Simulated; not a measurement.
Nb$_{3}$Sn (A15 (Cr3Si type), space group No. 223) is relaxed with DFT-PBE with PAW potentials. What lattice parameters of the conventional cell result?

a = 5.319 Å.

Measured, for comparison: a (Å) 5.289 [temperature not stated; as given in arXiv:2406.00817] against 5.319. The calculation is for a static lattice.

Space group Pm-3n (A15 (Cr3Si type)). The PBE relaxation kept the symmetry of its start. No spin polarisation was allowed. Spin–orbit coupling is left out wherever it is not named.

Potentials: the earlier of the program's two PAW sets.
